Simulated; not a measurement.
## Rock-salt SrO, enthalpy of formation

Reference value: -3.068 eV/atom (measured, 298 K, no zero-point or thermal correction; as tabulated in Friedrich et al. (2018), arXiv:1811.08952).

Problem. Which of these levels comes closest to the reference?
(A) r²SCAN
(B) PBE-D4
(C) PBE0
(D) LDA

Solution. D, LDA

```tsv
level (code)	value (eV/atom)	difference (eV/atom)
LDA	-3.080	-0.012
PBE-D4	-2.812	+0.256
r²SCAN	-2.979	+0.089
PBE0	-2.791	+0.277
```

Of these levels LDA (-0.012 eV/atom) comes nearest. PBE0 (+0.277 eV/atom) lies farthest from it. Within 0.2 eV/atom: LDA, r²SCAN.

The measured value isn't corrected to a static lattice, so vibrations enter the comparison.  PBE0: hybrids on metals are sensitive to the k mesh and can open a false gap. Values are at the level's own equilibrium cell; PBE0 at the r²SCAN cell. In the PBE-D4 runs an interatomic distance lies near a switch of the dispersion term, which can move the relaxed cell. The program's density-functional and Hartree–Fock values are scalar-relativistic unless marked +SOC, with PAW data made under PBE.

Differences are worked out from the printed values.
